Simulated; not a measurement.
### Question
MgSiN₂ in space group Pna2_1 (No. 33; N on 4a, N on 4a, Si on 4a, Mg on 4a) is relaxed with plane-wave PAW LDA. What lattice parameters of the conventional cell result?

### Answer
a = 5.236 Å, b = 6.409 Å, c = 4.951 Å.

### Question
Give the free coordinates with the occupied sites.

### Answer
In one choice of origin and axes:

| atom | site | symmetry | x | y | z |
|---|---|---|---|---|---|
| N | 4a | 1 | 0.0493 | 0.0961 | 0.3475 |
| N | 4a | 1 | 0.1083 | 0.6550 | 0.4092 |
| Si | 4a | 1 | 0.0707 | 0.1255 | 0.9994 |
| Mg | 4a | 1 | 0.4161 | 0.1228 | 0.4879 |

### Question
Is it a metal or does it have a gap at this level?

### Answer
A gap of 4.33 eV, indirect.

Measured, for comparison: gap (eV) 5.60 [soft X-ray absorption and emission; room temperature; as given in Dangqi Fang, Journal of Applied Physics (2021), arXiv:2108.07545] against 4.33. The calculation is for a static lattice.

Symmetry was held in the LDA relaxation.

Potentials: the later of the program's two PAW sets.
